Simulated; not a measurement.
# PHS+ (doublet): correlated methods under varied settings

Aim: run PHS+ (doublet) at one geometry under a spread of methods and options, and see what each costs and gives.

Computed with an electronic-structure code, Gaussian basis. Level: the settings change from run to run.

12 further runs of the same task are left out: 1 for a mislabelled method, 5 that didn't finish, 6 set aside as unsound or not needed.

### 1 The geometry

The geometry is a PBE0/def2-TZVP stationary point (not a proven minimum) of the parent state, kept for this charge and spin.

3 atoms, charge 1, spin multiplicity 2.

Atoms are counted from 1 here; the program's logs count them from 0.

Bond lengths: P1–S2 1.958 Å, S2–H3 1.372 Å. Angles: P1–S2–H3 106.9°.

As a file:

```xyz
3

P     0.0000    0.0376    1.0171
S     0.0000   -0.0745   -0.9381
H     0.0000    1.2136   -1.4118
```

### 2 NEVPT2(15,8)/cc-pVDZ

Contents of in.yaml:

```yaml
crystal:
  periodic: [false, false, false]
  atoms:
    - {symbol: P, position_ang: [0.000000, 0.037619, 1.017124]}
    - {symbol: S, position_ang: [0.000000, -0.074487, -0.938131]}
    - {symbol: H, position_ang: [0.000000, 1.213601, -1.411786]}
basis:
  gaussian: {orbitals: cc-pVDZ}
total_charge: 1
magnetization: {spin_polarized: false, initial_magnetization: 1}
correlation: {method: sc_nevpt2, electrons: all, active_space: {window: {electrons: 15, orbitals: 8}}}
```

Started as:

```
> dft run in.yaml --threads 1 --pin off --events-out ev --progress --plain --max-ram 2393MiB
```

The log of the run:

```text
Functional definition: HF
  name "HF"
  cite "Fock, Z. Phys. 61, 126 (1930) doi:10.1007/BF01340294"
  parent pbe
  exchange = exact_x
  correlation = 0
430 factors; integrals over basis functions are off by at most 1.2e-3 eV
mean field evaluation 1: about -20095.2079 eV, gradient 1.7e1 eV
mean field evaluation 2: about -20095.2427 eV, gradient 1.7e1 eV
mean field evaluation 4: about -20096.4154 eV, gradient 2.3e0 eV
mean field evaluation 8: about -20096.4522 eV, gradient 1.4e-1 eV
mean field evaluation 16: about -20096.3523 eV, gradient 1.2e0 eV
mean field -20096.45235901 eV, -738.5310023290 hartree, gradient 2.6e-6 eV, S^2 0.750000; 2 other end points of the search recorded, 0 dependent functions left out
reference -20096.45235901 eV, -738.5310023290 hartree; 16, 15 occupied and 25, 26 virtual orbitals, 430 factors
state -20096.45235901 eV, -738.5310023290 hartree
state -20096.45235901 eV, -738.5310023290 hartree; corrected -20101.40699392 eV, -738.7130818034 hartree
WARN: 7 active orbitals are nearly empty or full. The corrections depend on them more than the energy does, and are more stable in an active space without them
Total energy: -20101.40699392 eV, -738.7130818034 hartree
```

It took 1.9 s on 1 thread of Arm Neoverse V1, shared host.

From the report: 7 determinants; active occupations 2.00, 2.00, 2.00, 2.00, 2.00, 2.00, 2.00, 1.00. The report marks this result as in doubt.

### 3 CISD/6-31G*

Contents of in.yaml:

```yaml
crystal:
  periodic: [false, false, false]
  atoms:
    - {symbol: P, position_ang: [0.000000, 0.037619, 1.017124]}
    - {symbol: S, position_ang: [0.000000, -0.074487, -0.938131]}
    - {symbol: H, position_ang: [0.000000, 1.213601, -1.411786]}
basis:
  gaussian: {orbitals: "6-31G*", fitting: {mean_field: def2-universal-jkfit}}
total_charge: 1
magnetization: {spin_polarized: false, initial_magnetization: 1}
correlation: {active_space: {ras: {orbitals: [5, 1, 24], electrons: 11, max_holes: 2, max_particles: 2}, fixed_orbitals: true}}
accuracy: high
scf: {lower_state_search: off}
output: {forces: true}
```

The command is unchanged.

The log of the run, shortened:

```text
Functional definition: HF
  name "HF"
  cite "Fock, Z. Phys. 61, 126 (1930) doi:10.1007/BF01340294"
  parent pbe
[...]
274 factors; integrals over basis functions are off by at most 7.7e-2 eV
[...]
mean field -20095.14416583 eV, -738.4829271165 hartree, gradient 1.5e-8 eV, S^2 0.750000; 0 other end points of the search recorded, 0 dependent functions left out
reference -20095.14416583 eV, -738.4829271165 hartree; 16, 15 occupied and 24, 25 virtual orbitals, 274 factors
state -20101.08160230 eV, -738.7011238820 hartree
[...]
Total energy: -20101.08160230 eV, -738.7011238820 hartree
Atom 0 at     0.000000     0.037619     1.017124 Å, force     0.000000     0.241296     0.174609 eV/Å
Atom 1 at     0.000000    -0.074487    -0.938131 Å, force    -0.000000     0.036334    -0.627777 eV/Å
Atom 2 at     0.000000     1.213601    -1.411786 Å, force     0.000000    -0.277630     0.453168 eV/Å
Dipole moment:     0.000000     0.298773     0.093849 e Å
Checks for a lower state left out: starts, cluster_reference, orbital_swaps, neighbouring_geometries, increment
```

It took 1.6 s on 1 thread of Arm Neoverse V1, shared host.

From the report: 20,146 determinants.

### 4 HF/6-31G

Contents of in.yaml:

```yaml
crystal:
  periodic: [false, false, false]
  atoms:
    - {symbol: P, position_ang: [0.000000, 0.037619, 1.017124]}
    - {symbol: S, position_ang: [0.000000, -0.074487, -0.938131]}
    - {symbol: H, position_ang: [0.000000, 1.213601, -1.411786]}
basis:
  gaussian: {orbitals: 6-31G}
total_charge: 1
magnetization: {spin_polarized: false, initial_magnetization: 1}
hamiltonian: {xc: hf}
output: {forces: true, orbitals: {seedname: orbitals}}
```

The command is unchanged.

The log of the run, shortened:

```text
Functional definition: HF
  name "HF"
  cite "Fock, Z. Phys. 61, 126 (1930) doi:10.1007/BF01340294"
  parent pbe
[...]
315 factors; integrals over basis functions are off by at most 3.0e-4 eV
[...]
mean field -20092.78697737 eV, -738.3963020382 hartree, gradient 1.2e-5 eV, S^2 0.750000; 0 other end points of the search recorded, 0 dependent functions left out
[...]
reference -20092.78697737 eV, -738.3963020382 hartree; 16, 15 occupied and 12, 13 virtual orbitals, 315 factors
Total energy: -20092.78697737 eV, -738.3963020382 hartree
Atom 0 at     0.000000     0.037619     1.017124 Å, force     0.000000     0.183458     3.265988 eV/Å
Atom 1 at     0.000000    -0.074487    -0.938131 Å, force    -0.000000     0.059350    -3.349507 eV/Å
Atom 2 at     0.000000     1.213601    -1.411786 Å, force    -0.000000    -0.242808     0.083519 eV/Å
Dipole moment:    -0.000000     0.423980     0.260656 e Å
```

Wall time 0.33 s (1 thread of Arm Neoverse V1, shared host).

### 5 NEVPT4(SD)(3,2)/cc-pVDZ

Edit in.yaml of step 4 so:

```diff
@@ -7,6 +7,6 @@
 basis:
-  gaussian: {orbitals: 6-31G}
+  gaussian: {orbitals: cc-pVDZ}
 total_charge: 1
 magnetization: {spin_polarized: false, initial_magnetization: 1}
-hamiltonian: {xc: hf}
-output: {forces: true, orbitals: {seedname: orbitals}}
+correlation: {method: fic_nevpt4_sd, electrons: outside_noble_gas, active_space: {window: {electrons: 3, orbitals: 2}}}
+scf: {lower_state_search: off}
```

The command is unchanged.

The log of the run, shortened:

```text
Functional definition: HF
  name "HF"
  cite "Fock, Z. Phys. 61, 126 (1930) doi:10.1007/BF01340294"
  parent pbe
[...]
430 factors; integrals over basis functions are off by at most 1.2e-3 eV
[...]
mean field -20096.45235901 eV, -738.5310023290 hartree, gradient 2.6e-6 eV, S^2 0.750000; 0 other end points of the search recorded, 0 dependent functions left out
reference -20096.45235901 eV, -738.5310023290 hartree; 16, 15 occupied and 25, 26 virtual orbitals, 430 factors
state -20096.45235901 eV, -738.5310023290 hartree
state -20096.45235901 eV, -738.5310023290 hartree; corrected -20103.47227664 eV, -738.7889795436 hartree
WARN: 1 active orbitals are nearly empty or full. The corrections depend on them more than the energy does, and are more stable in an active space without them
Total energy: -20103.47227664 eV, -738.7889795436 hartree
Checks for a lower state left out: stability, starts, cluster_reference, orbital_swaps, neighbouring_geometries, increment
```

It took 0.6 s on 1 thread of Arm Neoverse V1, shared host.

From the report: 1 determinant; active occupations 2.00, 1.00. The report marks this result as in doubt.

### 6 NEVPT4(SD)(1,3)/cc-pVDZ

Edit in.yaml of step 5 so:

```diff
@@ -10,3 +10,3 @@
 magnetization: {spin_polarized: false, initial_magnetization: 1}
-correlation: {method: fic_nevpt4_sd, electrons: outside_noble_gas, active_space: {window: {electrons: 3, orbitals: 2}}}
-scf: {lower_state_search: off}
+hamiltonian: {pseudopotentials: {relativity: scalar}}
+correlation: {method: fic_nevpt4_sd, electrons: outside_noble_gas, active_space: {window: {electrons: 1, orbitals: 3}}}
```

Same command.

The log of the run, shortened:

```text
Functional definition: HF
  name "HF"
  cite "Fock, Z. Phys. 61, 126 (1930) doi:10.1007/BF01340294"
  parent pbe
[...]
430 factors; integrals over basis functions are off by at most 1.2e-3 eV
[...]
mean field -20142.44569520 eV, -740.2212262587 hartree, gradient 2.6e-6 eV, S^2 0.750000; 2 other end points of the search recorded, 0 dependent functions left out
reference -20142.44569520 eV, -740.2212262587 hartree; 16, 15 occupied and 25, 26 virtual orbitals, 430 factors
state -20142.44569520 eV, -740.2212262587 hartree
state -20142.44569520 eV, -740.2212262587 hartree; corrected -20149.46190332 eV, -740.4790671512 hartree
WARN: 2 active orbitals are nearly empty or full. The corrections depend on them more than the energy does, and are more stable in an active space without them
Total energy: -20149.46190332 eV, -740.4790671512 hartree
Relativity: scalar
```

Wall time 1 s (1 thread of Arm Neoverse V1, shared host).

From the report: 2 determinants; active occupations 1.00, 0.00, 0.00. The report marks this result as in doubt.

### 7 CASCI(3,4)/6-31G*

Contents of in.yaml:

```yaml
crystal:
  periodic: [false, false, false]
  atoms:
    - {symbol: P, position_ang: [0.000000, 0.037619, 1.017124]}
    - {symbol: S, position_ang: [0.000000, -0.074487, -0.938131]}
    - {symbol: H, position_ang: [0.000000, 1.213601, -1.411786]}
basis:
  gaussian: {orbitals: "6-31G*"}
total_charge: 1
magnetization: {spin_polarized: false, initial_magnetization: 1}
correlation: {active_space: {window: {electrons: 3, orbitals: 4}, fixed_orbitals: true}}
output: {forces: true}
```

Launched as before.

The log of the run, shortened:

```text
Functional definition: HF
  name "HF"
  cite "Fock, Z. Phys. 61, 126 (1930) doi:10.1007/BF01340294"
  parent pbe
[...]
366 factors; integrals over basis functions are off by at most 8.8e-4 eV
[...]
mean field -20095.14522210 eV, -738.4829659334 hartree, gradient 1.8e-6 eV, S^2 0.750000; 2 other end points of the search recorded, 0 dependent functions left out
reference -20095.14522210 eV, -738.4829659334 hartree; 16, 15 occupied and 24, 25 virtual orbitals, 366 factors
state -20095.48623969 eV, -738.4954980987 hartree
[...]
Total energy: -20095.48623969 eV, -738.4954980987 hartree
Atom 0 at     0.000000     0.037619     1.017124 Å, force     0.000000     0.253976     0.154091 eV/Å
Atom 1 at     0.000000    -0.074487    -0.938131 Å, force     0.000000     0.475654    -0.794504 eV/Å
Atom 2 at     0.000000     1.213601    -1.411786 Å, force     0.000000    -0.729630     0.640413 eV/Å
Dipole moment:     0.000000     0.303037     0.047493 e Å
```

Run time: 0.51 s. Hardware: 1 thread of Arm Neoverse V1, shared host.

From the report: 12 determinants; active occupations 1.94, 1.00, 0.06, 0.00.

### 8 CASSCF(1,3)/cc-pVDZ

Contents of in.yaml:

```yaml
crystal:
  periodic: [false, false, false]
  atoms:
    - {symbol: P, position_ang: [0.000000, 0.037619, 1.017124]}
    - {symbol: S, position_ang: [0.000000, -0.074487, -0.938131]}
    - {symbol: H, position_ang: [0.000000, 1.213601, -1.411786]}
basis:
  gaussian: {orbitals: cc-pVDZ}
total_charge: 1
magnetization: {spin_polarized: false, initial_magnetization: 1}
correlation: {active_space: {window: {electrons: 1, orbitals: 3}, states: [{multiplicity: 2, weights: [1, 0.5, 0.5]}]}}
output: {forces: true}
```

Launched as before.

The log of the run, shortened:

```text
Functional definition: HF
  name "HF"
  cite "Fock, Z. Phys. 61, 126 (1930) doi:10.1007/BF01340294"
  parent pbe
[...]
775 factors; integrals over basis functions are off by at most 1.9e-7 eV
[...]
mean field -20096.45243205 eV, -738.5310050131 hartree, gradient 2.1e-6 eV, S^2 0.750000; 2 other end points of the search recorded, 0 dependent functions left out
reference -20096.45243205 eV, -738.5310050131 hartree; 16, 15 occupied and 25, 26 virtual orbitals, 775 factors
state -20096.40012996 eV, -738.5290829467 hartree
state -20095.19728974 eV, -738.4848793841 hartree
state -20089.69898035 eV, -738.2828202408 hartree
[...]
Total energy: -20094.42413250 eV, -738.4564663796 hartree
Atom 0 at     0.000000     0.037619     1.017124 Å, force    -0.000000     0.302630     2.104399 eV/Å
Atom 1 at     0.000000    -0.074487    -0.938131 Å, force     0.000000    -0.044703    -2.475469 eV/Å
Atom 2 at     0.000000     1.213601    -1.411786 Å, force    -0.000000    -0.257927     0.371070 eV/Å
Dipole moment:    -0.000000     0.309183     0.204110 e Å
```

It took 1.2 s on 1 thread of Arm Neoverse V1, shared host.

From the report: 3 determinants; active occupations (of the averaged states) 0.50, 0.25, 0.25.

### 9 MRCISD+Q(1,5)/6-31G*

Contents of in.yaml:

```yaml
crystal:
  periodic: [false, false, false]
  atoms:
    - {symbol: P, position_ang: [0.000000, 0.037619, 1.017124]}
    - {symbol: S, position_ang: [0.000000, -0.074487, -0.938131]}
    - {symbol: H, position_ang: [0.000000, 1.213601, -1.411786]}
basis:
  gaussian: {orbitals: "6-31G*"}
total_charge: 1
magnetization: {spin_polarized: false, initial_magnetization: 1}
correlation: {method: fic_mrcisd_q, electrons: outside_noble_gas, active_space: {window: {electrons: 1, orbitals: 5}}}
```

Launched as before.

The log of the run, shortened:

```text
Functional definition: HF
  name "HF"
  cite "Fock, Z. Phys. 61, 126 (1930) doi:10.1007/BF01340294"
  parent pbe
[...]
366 factors; integrals over basis functions are off by at most 8.8e-4 eV
[...]
mean field -20095.14522210 eV, -738.4829659334 hartree, gradient 1.8e-6 eV, S^2 0.750000; 2 other end points of the search recorded, 0 dependent functions left out
reference -20095.14522210 eV, -738.4829659334 hartree; 16, 15 occupied and 24, 25 virtual orbitals, 366 factors
state -20095.14522210 eV, -738.4829659334 hartree
contracted CI cycle   1: correlation 0.00000000 eV, 0.0000000000 hartree, residual 1.87e1 eV
contracted CI cycle   2: correlation -5.67302422 eV, -0.2084797948 hartree, residual 3.11e0 eV
contracted CI cycle   3: correlation -5.89562240 eV, -0.2166601269 hartree, residual 1.02e0 eV
contracted CI cycle   4: correlation -5.91967353 eV, -0.2175439897 hartree, residual 3.31e-1 eV
contracted CI cycle   5: correlation -5.92268306 eV, -0.2176545877 hartree, residual 1.21e-1 eV
contracted CI cycle   6: correlation -5.92304925 eV, -0.2176680452 hartree, residual 4.15e-2 eV
contracted CI cycle   7: correlation -5.92308934 eV, -0.2176695183 hartree, residual 1.23e-2 eV
contracted CI cycle   8: correlation -5.92309263 eV, -0.2176696394 hartree, residual 3.61e-3 eV
contracted CI cycle   9: correlation -5.92309292 eV, -0.2176696500 hartree, residual 1.07e-3 eV
contracted CI cycle  10: correlation -5.92309295 eV, -0.2176696510 hartree, residual 3.26e-4 eV
state -20095.14522210 eV, -738.4829659334 hartree; corrected -20101.81414283 eV, -738.7280442498 hartree
WARN: 4 active orbitals are nearly empty or full. The corrections depend on them more than the energy does, and are more stable in an active space without them
Total energy: -20101.81414283 eV, -738.7280442498 hartree
```

Wall time 1.2 s (1 thread of Arm Neoverse V1, shared host).

From the report: 4 determinants; active occupations 1.00, 0.00, 0.00, 0.00, 0.00. The report marks this result as in doubt.

### 10 CASCI(9,5)/cc-pVDZ

Contents of in.yaml:

```yaml
crystal:
  periodic: [false, false, false]
  atoms:
    - {symbol: P, position_ang: [0.000000, 0.037619, 1.017124]}
    - {symbol: S, position_ang: [0.000000, -0.074487, -0.938131]}
    - {symbol: H, position_ang: [0.000000, 1.213601, -1.411786]}
basis:
  gaussian: {orbitals: cc-pVDZ}
total_charge: 1
magnetization: {spin_polarized: false, initial_magnetization: 1}
correlation: {active_space: {window: {electrons: 9, orbitals: 5}, fixed_orbitals: true, states: [{multiplicity: 2, weights: [0.5, 0.5]}], root: 0}}
accuracy: high
output: {forces: true}
```

Launched as before.

The log of the run, shortened:

```text
Functional definition: HF
  name "HF"
  cite "Fock, Z. Phys. 61, 126 (1930) doi:10.1007/BF01340294"
  parent pbe
[...]
841 factors; integrals over basis functions are off by at most 3.5e-9 eV
[...]
mean field -20096.45243209 eV, -738.5310050145 hartree, gradient 3.0e-8 eV, S^2 0.750000; 2 other end points of the search recorded, 0 dependent functions left out
reference -20096.45243209 eV, -738.5310050145 hartree; 16, 15 occupied and 25, 26 virtual orbitals, 841 factors
state -20096.45243209 eV, -738.5310050145 hartree
state -20091.81030646 eV, -738.3604100441 hartree
[...]
Total energy: -20096.45243209 eV, -738.5310050145 hartree
Atom 0 at     0.000000     0.037619     1.017124 Å, force     0.000000     0.313956     0.115344 eV/Å
Atom 1 at     0.000000    -0.074487    -0.938131 Å, force     0.000000    -0.003843    -0.695909 eV/Å
Atom 2 at     0.000000     1.213601    -1.411786 Å, force    -0.000000    -0.310113     0.580565 eV/Å
Dipole moment:     0.000000     0.295893     0.167709 e Å
```

Wall time 1.3 s (1 thread of Arm Neoverse V1, shared host).

From the report: 4 determinants; active occupations (of the averaged states) 2.00, 2.00, 2.00, 1.50, 1.50. With so small a space the active step adds no correlation: the energy is the mean field's.

### 11 All runs side by side

Where basis and cores are those of an earlier UCCSDT(Q)/cc-pVDZ run (-20103.6962 eV), and the state is the same kind, the miss against it is given. † marks a result that the program doubts.

```
                                         level         correlated  functions  energy (eV)  from UCCSDT(Q) (meV)    time
                        NEVPT2(15,8)/cc-pVDZ †                all         41  -20101.4070                         1.9 s
                                   CISD/6-31G*            valence         40  -20101.0816                         1.6 s
                                      HF/6-31G                            28  -20092.7870                        0.33 s
                     NEVPT4(SD)(3,2)/cc-pVDZ †  outside noble gas         41  -20103.4723                 223.9   0.6 s
    NEVPT4(SD)(1,3)/cc-pVDZ (relativity set) †  outside noble gas         41  -20149.4619                           1 s
                             CASCI(3,4)/6-31G*                            40  -20095.4862                        0.51 s
  CASSCF(1,3)/cc-pVDZ (mean of several states)                            41  -20094.4241                         1.2 s
                        MRCISD+Q(1,5)/6-31G* †  outside noble gas         40  -20101.8141                         1.2 s
CASCI(9,5)/cc-pVDZ (lowest root of an average)                            41  -20096.4524                         1.3 s
```

### 12 What came out

| quantity | value |
| --- | --- |
| runs | 9 |
| quickest | HF/6-31G, 0.33 s |
| slowest | NEVPT2(15,8)/cc-pVDZ †, 1.9 s |

**Reading.** Total energies in different bases, with other cores or another treatment of relativity can't be set against each other. NEVPT2(15,8)/cc-pVDZ † took 6 times as long as HF/6-31G; the jobs differ in more than the method.
